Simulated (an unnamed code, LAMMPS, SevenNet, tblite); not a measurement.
**Ladder of methods for the LO phonon frequency at L of diamond-structure Si**

Reference value: 420 cm⁻¹ (measured, temperature not stated, no zero-point or thermal correction; as tabulated in Yang et al. (2021), arXiv:2106.07201).

Problem. What do spline MEAM Si_1.meam.spline, GFN1-xTB, SevenNet-0, LDA, PBE, r²SCAN, B3LYP (VWN-RPA form), HSE06, LC-ωPBE, r²SCAN0, r²SCANh, Hartree–Fock give, and how far is each from the reference?

Solution. 
```json
[
 {"level (code)": "spline MEAM Si_1.meam.spline (LAMMPS)", "value (cm⁻¹)": "415", "cell (Å³/atom)": "20.02", "difference (%)": "-1.2"},
 {"level (code)": "GFN1-xTB (tblite)", "value (cm⁻¹)": "369", "cell (Å³/atom)": "21.99", "difference (%)": "-12.1"},
 {"level (code)": "SevenNet-0", "value (cm⁻¹)": "309", "cell (Å³/atom)": "20.38", "difference (%)": "-26"},
 {"level (code)": "LDA (unnamed code)", "value (cm⁻¹)": "412", "cell (Å³/atom)": "19.70", "difference (%)": "-1.9"},
 {"level (code)": "PBE (unnamed code)", "value (cm⁻¹)": "399", "cell (Å³/atom)": "20.46", "difference (%)": "-5.0"},
 {"level (code)": "r²SCAN (unnamed code)", "value (cm⁻¹)": "414", "cell (Å³/atom)": "20.17", "difference (%)": "-1.4"},
 {"level (code)": "B3LYP (VWN-RPA form) (unnamed code)", "value (cm⁻¹)": "401", "cell (Å³/atom)": "20.64", "difference (%)": "-4.5"},
 {"level (code)": "HSE06 (unnamed code)", "value (cm⁻¹)": "419", "cell (Å³/atom)": "20.12", "difference (%)": "-0.2"},
 {"level (code)": "LC-ωPBE (unnamed code)", "value (cm⁻¹)": "451", "cell (Å³/atom)": "19.58", "difference (%)": "+7.4"},
 {"level (code)": "r²SCAN0 (unnamed code)", "value (cm⁻¹)": "428", "cell (Å³/atom)": "19.97", "difference (%)": "+1.9"},
 {"level (code)": "r²SCANh (unnamed code)", "value (cm⁻¹)": "420", "cell (Å³/atom)": "20.09", "difference (%)": "0.0"},
 {"level (code)": "Hartree–Fock (unnamed code)", "value (cm⁻¹)": "434", "cell (Å³/atom)": "20.86", "difference (%)": "+3.3"}
]
```

Once the reference is moved by up to 3.0 % (a margin picked here for doubts on the reference and the settings, and for temperature and zero-point motion) and values within 1.0 % count as equal, the nearest can be r²SCANh (0.0 %), HSE06 (-0.2 %), spline MEAM Si_1.meam.spline (-1.2 %), r²SCAN (-1.4 %), LDA (-1.9 %), r²SCAN0 (+1.9 %), Hartree–Fock (+3.3 %), B3LYP (VWN-RPA form) (-4.5 %) or PBE (-5.0 %). Of all twelve levels, SevenNet-0 (-26 %) lies farthest from the reference.

The reference isn't brought to a static lattice, while the calculations are for one, so the differences are not the levels' errors alone.  GFN1-xTB: the method was fitted mainly to molecules. GFN1-xTB: the run uses a supercell at the zone centre in place of a k mesh. Each level is taken at its own relaxed cell. Cutoffs and k meshes differ between the levels. The unnamed code's density-functional and Hartree–Fock values are scalar-relativistic unless marked +SOC, with PAW data made under PBE.

Empirical potentials (spline MEAM Si_1.meam.spline) are fitted to chosen data: where that held the value shown, agreement is built in, and what lay outside the fit can be far off. Machine-learned potentials (SevenNet-0) are trained on DFT data: agreement for a solid inside that data is no independent test of them, while a large miss still counts against them.

Differences are worked out from the printed values.

The unnamed code is an electronic-structure program.
